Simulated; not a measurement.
For rutile MnF2, LDA (PAW) gives:

- band gap at the measured cell (atoms relaxed with PBEsol): 1.81 eV
- magnetic moment (size on each Mn, within its atomic sphere): 4.01 μB

Q: What does HSE06 (plane waves, PAW) give for the same quantities?

A: 
- band gap at the measured cell (atoms relaxed with PBEsol): 4.84 eV (goes up by 3.03 eV)
- magnetic moment: 4.28 μB (increases by 0.27 μB)

For comparison: band gap 9.9 eV (measured, temperature not stated, no zero-point or thermal correction, the source doubts the polymorph; as tabulated in Das and Bazhirov (2019), arXiv:1808.05325).

Changes are worked out from the printed values.

Unless a cell is named, each level is at its own relaxed cell.

Density-functional gaps are differences of (generalised) Kohn–Sham levels.

Spin-polarised runs: LDA (opposed moments), HSE06 (opposed moments).

The program's density-functional and Hartree–Fock values are scalar-relativistic unless marked +SOC, with PAW data made under PBE.
